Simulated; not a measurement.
PtS (P4₂/mmc, No. 131), treated with HSE06+SOC (plane waves, PAW).

Settings: plane-wave cutoff 460 eV, 8×8×4 k mesh (along the axes of the cell as run), Fermi–Dirac smearing 0.01 eV, PAW data made under PBE.

Cell (measured lattice):

```
PtS
1.0
    3.47000     0.00000     0.00000
    0.00000     3.47000     0.00000
    0.00000     0.00000     6.10000
Pt S
2 2
Direct
  0.00000   0.50000   0.00000
  0.50000   0.00000   0.50000
  0.00000   0.00000   0.25000
  0.00000   0.00000   0.75000
```

Problem. Predict the band gap, smallest direct gap on the k points sampled and Γ–Γ gap.

Solution. 
- band gap = 1.47 eV (on the SCF k mesh) (indirect)
- smallest direct gap on the k points sampled = 1.70 eV
- Γ–Γ gap = 5.87 eV

Measured, for comparison: band gap 0.8 eV (room temperature, not corrected to a static lattice; as tabulated in Setten et al. (2017), arXiv:1709.07349). Computed (rounded) less measured: band gap +0.67 eV.

Note: cell and atoms aren't relaxed at this level (pressure 1.6 GPa).

The computed numbers hold no vibrational or temperature effects.

Computing time: about 28 core-minutes (a rough figure).
